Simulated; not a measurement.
# HSF (singlet): one geometry, many settings

Aim: run HSF (singlet) at one geometry under a spread of methods and options, and see what each costs and gives.

Program: an electronic-structure code, Gaussian basis. Level of theory: the settings change from run to run. These are calculated values, not measurements.

26 further runs of the same task are left out: 13 for a known fault of the program, 7 that didn't finish, 6 set aside as unsound or not needed.

## 1. The geometry

The geometry is a PBE0/def2-TZVP stationary point (not a proven minimum).

3 atoms, charge 0, spin multiplicity 1.

Atoms are counted from 1 here; the program's logs count them from 0.

Bond lengths: F1–S2 1.616 Å, S2–H3 1.347 Å. Angles: F1–S2–H3 96.1°.

## 2. CCSDT(Q)/cc-pVDZ

in.yaml

```yaml
crystal:
  periodic: [false, false, false]
  atoms:
    - {symbol: F, position_ang: [0.000000, 0.043080, 1.028580]}
    - {symbol: S, position_ang: [0.000000, -0.065184, -0.583802]}
    - {symbol: H, position_ang: [0.000000, 1.261654, -0.815305]}
basis:
  gaussian: {orbitals: cc-pVDZ}
magnetization: {spin_polarized: false}
hamiltonian: {xc: {name: r2SCAN}, pseudopotentials: {relativity: none}}
correlation: {method: ccsdt_q, electrons: outside_noble_gas}
```

On the command line:

```bash
> dft run in.yaml --threads 1 --pin off --events-out ev --progress --plain --max-ram 2393MiB
```

Log, cut to the lines that bear on the results:

```text
Functional definition: r2SCAN
  name "r2SCAN"
  cite "Furness, Kaplan, Ning, Perdew & Sun, J. Phys. Chem. Lett. 11, 8208 (2020) doi:10.1021/acs.jpclett.0c02405"
  cite "Furness, Kaplan, Ning, Perdew & Sun, J. Phys. Chem. Lett. 11, 9248 (2020) doi:10.1021/acs.jpclett.0c03077"
  parent r2scan
[...]
663 factors; integrals over basis functions are off by at most 1.9e-7 eV
[...]
mean field -13565.35579316 eV, -498.5176304703 hartree, gradient 1.4e-6 eV, S^2 0.000000; 0 other end points of the search recorded, 0 dependent functions left out
6 core orbitals not correlated: weight in the atoms' cores, before any rotation towards them, 1.000 or more for the frozen orbitals, at most 0.000 for the correlated occupied ones
reference -13537.45531508 eV, -497.4923068126 hartree; 7, 7 occupied and 24, 24 virtual orbitals, 663 factors
second order -9.03239683 eV of doubles, -0.25994025 eV of singles
cycle   1  -9.23761039 eV  change    4.5e-2 eV  update   8.2e-2
[...]
cycle  14  -9.75551346 eV  change    1.5e-6 eV  update   1.7e-6
perturbative correction -0.02452921 eV, -0.0009014320 hartree
Total energy: -13547.23535776 eV, -497.8517167517 hartree
```

Wall time 7 s (1 thread of Arm Neoverse V1, shared host).

From the report: correlation -9.7800 eV; T1 0.010; largest double amplitude 0.05. The orbitals are Kohn-Sham ones, so correlation energy and T1 don't compare with those on Hartree-Fock orbitals.

## 3. BCCD/cc-pVDZ

Edit in.yaml of step 2 so:

```diff
@@ -9,3 +9,3 @@
 magnetization: {spin_polarized: false}
-hamiltonian: {xc: {name: r2SCAN}, pseudopotentials: {relativity: none}}
-correlation: {method: ccsdt_q, electrons: outside_noble_gas}
+hamiltonian: {xc: {name: PBE}}
+correlation: {method: bccd, electrons: outside_noble_gas}
```

Launched as before.

Log, cut to the lines that bear on the results:

```text
Functional definition: PBE
  name "PBE"
  cite "Perdew, Burke & Ernzerhof, Phys. Rev. Lett. 77, 3865 (1996) doi:10.1103/PhysRevLett.77.3865"
  parent pbe
[...]
367 factors; integrals over basis functions are off by at most 7.9e-4 eV
[...]
mean field -13560.03045040 eV, -498.3219277334 hartree, gradient 1.2e-6 eV, S^2 0.000000; 0 other end points of the search recorded, 0 dependent functions left out
6 core orbitals not correlated: weight in the atoms' cores, before any rotation towards them, 1.000 or more for the frozen orbitals, at most 0.000 for the correlated occupied ones
reference -13537.30631040 eV, -497.4868309913 hartree; 7, 7 occupied and 24, 24 virtual orbitals, 367 factors
second order -9.09465592 eV of doubles, -0.35924840 eV of singles
cycle   1  -9.35575773 eV  change    8.2e-2 eV  update   7.9e-2
[...]
cycle   9  -9.66201336 eV  change   -1.1e-5 eV  update   7.9e-6
Total energy: -13546.96832376 eV, -497.8419034332 hartree
```

It took 0.81 s on 1 thread of Arm Neoverse V1, shared host.

From the report: correlation -9.6620 eV; largest double amplitude 0.04.

## 4. NEVPT2(12,7)/cc-pVDZ

Edit in.yaml of step 3 so:

```diff
@@ -8,4 +8,3 @@
   gaussian: {orbitals: cc-pVDZ}
-magnetization: {spin_polarized: false}
-hamiltonian: {xc: {name: PBE}}
-correlation: {method: bccd, electrons: outside_noble_gas}
+hamiltonian: {pseudopotentials: {relativity: scalar}}
+correlation: {method: sc_nevpt2, electrons: valence, active_space: {window: {electrons: 12, orbitals: 7}}}
```

The command is unchanged.

Log:

```text
Functional definition: HF
  name "HF"
  cite "Fock, Z. Phys. 61, 126 (1930) doi:10.1007/BF01340294"
  parent pbe
  exchange = exact_x
  correlation = 0
367 factors; integrals over basis functions are off by at most 7.9e-4 eV
mean field evaluation 1: about -13565.3344 eV, gradient 1.9e1 eV
mean field evaluation 2: about -13565.3392 eV, gradient 2.0e1 eV
mean field evaluation 4: about -13566.1378 eV, gradient 2.0e0 eV
mean field evaluation 8: about -13566.1483 eV, gradient 3.4e-5 eV
mean field -13566.14832927 eV, -498.5467556350 hartree, gradient 2.8e-6 eV, S^2 0.000000; 0 other end points of the search recorded, 0 dependent functions left out
reference -13566.14832927 eV, -498.5467556350 hartree; 13, 13 occupied and 24, 24 virtual orbitals, 367 factors
state -13566.91251294 eV, -498.5748388669 hartree
state -13566.91251294 eV, -498.5748388669 hartree; corrected -13574.17390454 eV, -498.8416900865 hartree
Total energy: -13574.17390454 eV, -498.8416900865 hartree
Relativity: scalar
```

Run time: 0.66 s. Hardware: 1 thread of Arm Neoverse V1, shared host.

From the report: 29 determinants; active occupations 2.00, 2.00, 2.00, 2.00, 2.00, 1.97, 0.03.

## 5. CCSD(T) on UHF/cc-pVDZ

in.yaml

```yaml
crystal:
  periodic: [false, false, false]
  atoms:
    - {symbol: F, position_ang: [0.000000, 0.043080, 1.028580]}
    - {symbol: S, position_ang: [0.000000, -0.065184, -0.583802]}
    - {symbol: H, position_ang: [0.000000, 1.261654, -0.815305]}
basis:
  gaussian: {orbitals: cc-pVDZ}
magnetization: {spin_polarized: true, initial_magnetization: 0}
correlation: {method: ccsd_t, electrons: all}
output: {forces: true}
```

The command is unchanged.

Log, cut to the lines that bear on the results:

```text
Functional definition: HF
  name "HF"
  cite "Fock, Z. Phys. 61, 126 (1930) doi:10.1007/BF01340294"
  parent pbe
[...]
367 factors; integrals over basis functions are off by at most 7.9e-4 eV
[...]
mean field -13537.81549539 eV, -497.5055431948 hartree, gradient 1.5e-6 eV, S^2 0.000000; 0 other end points of the search recorded, 0 dependent functions left out
reference -13537.81549539 eV, -497.5055431948 hartree; 13, 13 occupied and 24, 24 virtual orbitals, 367 factors
second order -8.93509259 eV of doubles, -0.00000000 eV of singles
cycle   1  -9.19793479 eV  change   -2.6e-1 eV  update   6.6e-2
[...]
cycle  12  -9.47696172 eV  change   -7.4e-7 eV  update   7.7e-7
perturbative correction -0.18547333 eV, -0.0068160192 hartree
[...]
Total energy: -13547.47793044 eV, -497.8606311334 hartree
Atom 0 at     0.000000     0.043080     1.028580 Å, force    -0.000000     0.104787     1.851222 eV/Å
Atom 1 at     0.000000    -0.065184    -0.583802 Å, force     0.000000    -0.348300    -1.785018 eV/Å
Atom 2 at     0.000000     1.261654    -0.815305 Å, force    -0.000000     0.243513    -0.066204 eV/Å
Dipole moment:    -0.000000     0.175949    -0.305502 e Å
```

It took 6.5 s on 1 thread of Arm Neoverse V1, shared host.

From the report: ⟨S²⟩ of the determinant 0.000 (pure singlet: 0.00); correlation -9.6624 eV; T1 0.008; largest double amplitude 0.04.

## 6. CCSDT(Q) on RHF/cc-pVDZ

Edit in.yaml of step 5 so:

```diff
@@ -8,4 +8,5 @@
   gaussian: {orbitals: cc-pVDZ}
-magnetization: {spin_polarized: true, initial_magnetization: 0}
-correlation: {method: ccsd_t, electrons: all}
+magnetization: {spin_polarized: false}
+correlation: {method: ccsdt_q, electrons: outside_noble_gas}
+scf: {lower_state_search: light}
 output: {forces: true}
```

The command is unchanged.

Log, cut to the lines that bear on the results:

```text
Functional definition: HF
  name "HF"
  cite "Fock, Z. Phys. 61, 126 (1930) doi:10.1007/BF01340294"
  parent pbe
[...]
663 factors; integrals over basis functions are off by at most 1.9e-7 eV
[...]
mean field -13537.81563798 eV, -497.5055484348 hartree, gradient 3.1e-6 eV, S^2 0.000000; 0 other end points of the search recorded, 0 dependent functions left out
6 core orbitals not correlated: weight in the atoms' cores, before any rotation towards them, 1.000 or more for the frozen orbitals, at most 0.000 for the correlated occupied ones
reference -13537.81563798 eV, -497.5055484348 hartree; 7, 7 occupied and 24, 24 virtual orbitals, 663 factors
second order -8.68525080 eV of doubles, -0.00000000 eV of singles
cycle   1  -8.97341129 eV  change   -2.9e-1 eV  update   7.5e-2
[...]
cycle  15  -9.44585822 eV  change    4.6e-8 eV  update   9.4e-7
perturbative correction -0.02133714 eV, -0.0007841256 hartree
[...]
Total energy: -13547.28283335 eV, -497.8534614475 hartree
Atom 0 at     0.000000     0.043080     1.028580 Å, force    -0.000000     0.108255     1.937305 eV/Å
Atom 1 at     0.000000    -0.065184    -0.583802 Å, force    -0.000000    -0.406152    -1.858804 eV/Å
Atom 2 at     0.000000     1.261654    -0.815305 Å, force    -0.000000     0.297897    -0.078501 eV/Å
Dipole moment:     0.000000     0.175865    -0.303540 e Å
```

Wall time 54 s (1 thread of Arm Neoverse V1, shared host); peak memory 0.42 GiB.

From the report: correlation -9.4672 eV; T1 0.011; largest double amplitude 0.05.

## 7. All runs side by side

Where basis and cores are those of an earlier RCCSDT(Q)/cc-pVDZ run (-13547.2828 eV), and the state is the same kind, the miss against it is given.

| level | correlated | functions | energy (eV) | from RCCSDT(Q) (meV) | time |
| --- | --- | --- | --- | --- | --- |
| CCSDT(Q)/cc-pVDZ (on r2SCAN orbitals) | outside noble gas | 37 | -13547.2354 |  | 7 s |
| BCCD/cc-pVDZ (on PBE orbitals) | outside noble gas | 37 | -13546.9683 | 314.5 | 0.81 s |
| NEVPT2(12,7)/cc-pVDZ (relativity set) | valence | 37 | -13574.1739 |  | 0.66 s |
| CCSD(T) on UHF/cc-pVDZ | all | 37 | -13547.4779 |  | 6.5 s |
| CCSDT(Q) on RHF/cc-pVDZ | outside noble gas | 37 | -13547.2828 | 0.0 | 54 s |

## 8. Results

| quantity | value |
| --- | --- |
| runs | 5 |
| quickest | NEVPT2(12,7)/cc-pVDZ (relativity set), 0.66 s |
| slowest | CCSDT(Q) on RHF/cc-pVDZ, 54 s |

Total energies in different bases, with other cores or another treatment of relativity can't be set against each other. CCSDT(Q) on RHF/cc-pVDZ took 82 times as long as NEVPT2(12,7)/cc-pVDZ (relativity set); the jobs differ in more than the method. Among the correlated runs with a miss given, it spans -0 to +315 meV. Cores frozen from Kohn-Sham orbitals shift the total energy.
